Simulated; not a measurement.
According to PBE (plane waves, PAW), AlN in the zinc blende structure (F-43m) relaxes to a = 4.403 Å. N has 4 nearest neighbours from 1.91 Å (tetrahedral); Al has 4 nearest neighbours from 1.91 Å (tetrahedral). Its formation energy from the elements is -1.34 eV/atom, with no fitted shifts.

It is gapped at this level: 3.31 eV (indirect). The valence maximum lies at Γ and the conduction minimum at X (3 equivalent valleys). The screened hybrid HSE06 puts the gap at 4.53 eV. Electrons at the band edge weigh 0.33, 0.33, 0.53 mₑ (principal values).

An equation-of-state fit gives a bulk modulus of 192 GPa. The relaxed-ion elastic constants in GPa are C11 = 281, C12 = 149, C44 = 178. The elastic constants imply a Debye temperature near 919 K. Perturbation theory gives ε∞ = 4.62. Letting the ions move raises it to ε0 = 8.66. Born charges are N -2.55, Al +2.55 e. The phonon dispersion is stable (no imaginary branch). Without the LO–TO term the highest mode at Γ lies at 635 cm⁻¹. Bader charges are N -2.42, Al +2.42 e.

Measured, for comparison: gap (eV) 5.34 [temperature not stated; as given in Daiki Deguchi, Kazunori Sato, Hiori Kino et al., Japanese Journal of Applied Physics (2016), arXiv:1512.06930] against 3.31; HSE06 4.53. The calculation is for a static lattice.

The cell was relaxed with PBE under the symmetry of its start. The references are the lowest solids computed at this level, not always the standard phases (solids in place of the gases).

Potentials: the later of the program's two PAW sets.
